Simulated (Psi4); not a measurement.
# SF2 (SMILES FSF) at r2SCAN/def2-TZVP

Aim: the vertical singlet–triplet gap of SF2 at r2SCAN/def2-TZVP, from 2 runs. 

The calculation is run with Psi4 1.11.

1 further run of the same task is left out (set aside as unsound or not needed).

**Experimental background.**

From NIST CCCBDB, for the gas: dipole moment 1.05 D.

The results are compared with them further down.

## Step 1: The system as given

SF2 has 3 atoms, charge 0, and is taken as a singlet. SMILES: `FSF`. The shape is that of a PBE0-D4/def2-TZVP optimisation.

Bond lengths: F1–S2 1.590 Å, S2–F3 1.590 Å. Angles: F1–S2–F3 98.6°.

## Step 2: Energy and gradient at r2SCAN/def2-TZVP

Contents of f2s.inp:

```
memory 2200 mb

molecule molecule1 {
  0 1
  F      0.440140     1.116450     0.365400
  S     -0.601990     0.126530    -0.315250
  F      0.161840    -1.242970    -0.050150
  units angstrom
  symmetry c1
}

set {
  basis def2-TZVP
  puream true
  e_convergence 1e-09
  d_convergence 1e-08
  scf_type pk
  dft_radial_points 99
  dft_spherical_points 590
}

e_tot, wfn = gradient('r2scan', return_wfn=True)
oeprop(wfn, 'MAYER_INDICES', 'WIBERG_LOWDIN_INDICES', 'QUADRUPOLE', title='R2SCAN')
print_variables()
```

Launch:

```console
psi4 -i f2s.inp -o f2s.out -n 1
```

f2s.out:

```text
[...]
  Running in c1 symmetry.
[...]
  Nuclear repulsion =  113.601141047721853
[...]
  Multiplicity = 1
[...]
  Nalpha       = 17
  Nbeta        = 17
[...]
    Number of basis functions: 99
[...]
   @RKS iter   1:  -597.77076380642507   -1.04850e-01   4.73281e-03 ADIIS/DIIS
[...]
   @RKS iter  11:  -597.81959675124244   -5.68434e-13   6.37402e-10 DIIS
[...]
    Orbital Energies [Eh]
    ---------------------
    Doubly Occupied:
       1A    -88.667371     2A    -24.538123     3A    -24.538120
       4A     -7.968120     5A     -5.918381     6A     -5.913760
       7A     -5.898194     8A     -1.233540     9A     -1.194059
      10A     -0.701536    11A     -0.540139    12A     -0.490967
      13A     -0.471430    14A     -0.423106    15A     -0.413106
      16A     -0.401866    17A     -0.218991
[...]
  @RKS Final Energy:  -597.81959675124244
   => Energetics <=
    Nuclear Repulsion Energy =            113.6011410477218533
    One-Electron Energy =               -1054.0726256729917623
    Two-Electron Energy =                 389.1724643314234982
    DFT Exchange-Correlation Energy =     -46.5205764573960820
    Empirical Dispersion Energy =           0.0000000000000000
    VV10 Nonlocal Energy =                  0.0000000000000000
    Total Energy =                       -597.8195967512424431
[...]
  -Total Gradient:
     Atom            X                  Y                   Z
    ------   -----------------  -----------------  -----------------
       1       -0.005436405216    -0.004705442888     0.000000000000
       2        0.009114763083    -0.001707778953     0.000000000000
       3       -0.003368667270     0.006355273757    -0.000000000000
[...]
 Multipole Moments:
 ------------------------------------------------------------------------------------
     Multipole            Electronic (a.u.)      Nuclear  (a.u.)        Total (a.u.)
 ------------------------------------------------------------------------------------
 L = 1.  Multiply by 2.5417464519 to convert [e a0] to [Debye]
 Dipole X            :          0.5321549           -0.8932284           -0.3610736
 Dipole Y            :         -0.0995832            0.1671378            0.0675546
 Dipole Z            :          0.0000000            0.0000000            0.0000000
 Magnitude           :                                                    0.3673387
 L = 2.  Multiply by 1.3450342976 to convert [e a0^2] to [Debye ang]
 Quadrupole XX       :        -50.3431838           34.6035604          -15.7396234
 Quadrupole XY       :        -11.1886197           11.0166701           -0.1719496
[...]
```

Wall time 52 s (1 thread of Intel Xeon at 2.50GHz (Skylake/Cascade Lake), shared host); peak memory 0.88 GiB.

## Step 3: The triplet

Contents of job.dat:

```
memory 2.2 GB

molecule molecule1 {
  0 3
  F
  S 1 1.590365
  F 2 1.59036 1 98.62365
  symmetry c1
}

set {
  basis def2-TZVP
  reference uks
  puream true
  e_convergence 1e-09
  d_convergence 1e-08
  scf_type pk
  dft_radial_points 99
  dft_spherical_points 590
  maxiter 100
}

e_tot, wfn = gradient('r2scan', return_wfn=True)
oeprop(wfn, 'WIBERG_LOWDIN_INDICES', 'MAYER_INDICES', 'LOWDIN_CHARGES', title='R2SCAN')
print_variables()
```

Launch:

```console
psi4 -i job.dat -o job.out -n 1
```

job.out:

```text
[...]
  Running in c1 symmetry.
[...]
  Nuclear repulsion =  113.601138216877061
[...]
  Multiplicity = 3
[...]
  Nalpha       = 18
  Nbeta        = 16
[...]
    Number of basis functions: 99
[...]
   @UKS iter   1:  -597.67656834463003   -1.06547e-02   4.89377e-03 ADIIS/DIIS
[...]
   @UKS iter  12:  -597.73189861094340   -2.16005e-12   7.80047e-09 DIIS
[...]
   @S^2 Observed:                2.008019484E+00
[...]
    Orbital Energies [Eh]
    ---------------------
    Alpha Occupied:
       1A    -88.692379     2A    -24.538892     3A    -24.538888
       4A     -7.985841     5A     -5.932783     6A     -5.930456
       7A     -5.930038     8A     -1.242558     9A     -1.201194
      10A     -0.732133    11A     -0.550721    12A     -0.501474
      13A     -0.499192    14A     -0.439759    15A     -0.415774
      16A     -0.413951    17A     -0.277376    18A     -0.133265
    Alpha Virtual:
      19A     -0.080686    20A      0.225285    21A      0.243144
      22A      0.252102    23A      0.276149    24A      0.287833
      25A      0.299965    26A      0.349373    27A      0.377335
[...]
  @UKS Final Energy:  -597.73189861094340
   => Energetics <=
    Nuclear Repulsion Energy =            113.6011382168770609
    One-Electron Energy =               -1053.7667618324439900
    Two-Electron Energy =                 388.9719049613013340
    DFT Exchange-Correlation Energy =     -46.5381799566778369
    Empirical Dispersion Energy =           0.0000000000000000
    VV10 Nonlocal Energy =                  0.0000000000000000
    Total Energy =                       -597.7318986109434036
[...]
 Multipole Moments:
 ------------------------------------------------------------------------------------
     Multipole            Electronic (a.u.)      Nuclear  (a.u.)        Total (a.u.)
 ------------------------------------------------------------------------------------
 L = 1.  Multiply by 2.5417464519 to convert [e a0] to [Debye]
 Dipole X            :          0.5506050           -0.6890614           -0.1384565
 Dipole Y            :          0.4733866           -0.5924411           -0.1190545
 Dipole Z            :         -0.0000000            0.0000000           -0.0000000
 Magnitude           :                                                    0.1826039
[...]
  -Total Gradient:
     Atom            X                  Y                   Z
    ------   -----------------  -----------------  -----------------
       1       -0.043126829562    -0.041594514459    -0.000000000000
       2        0.090924079521     0.078174868490     0.000000000000
       3       -0.047590546905    -0.036402623022    -0.000000000000
[...]
```

Wall time 78 s (1 thread of Intel Xeon at 2.50GHz (Skylake/Cascade Lake), shared host); peak memory 0.88 GiB.

## Step 4: What came out

Level: r2SCAN/def2-TZVP.

| quantity | value |
| --- | --- |
| singlet: total energy | -597.81960 Eh |
| singlet: dipole moment | 0.93 D |
| singlet: HOMO energy | -5.96 eV |
| singlet: LUMO energy | -2.54 eV |
| singlet: HOMO–LUMO gap | 3.42 eV |
| singlet: largest force on an atom | 0.477 eV/Å |
| triplet: total energy | -597.73190 Eh |
| triplet: dipole moment | 0.46 D |
| triplet: HOMO energy (highest over α and β) | -3.63 eV |
| triplet: ⟨S²⟩ | 2.008 |
| triplet: largest force on an atom | 6.166 eV/Å |
| vertical energy of the triplet above the singlet | 2.386 eV |

In words: At this shape the triplet lies 2.39 eV (230 kJ/mol) above the singlet. The largest force (singlet) is 0.48 eV/Å: the shape isn't a stationary point for this species at this level. At r2SCAN/def2-TZVP: Experiment gives 1.05 D for the dipole moment (NIST CCCBDB), so the computed value is 0.12 D (11 %) too low.
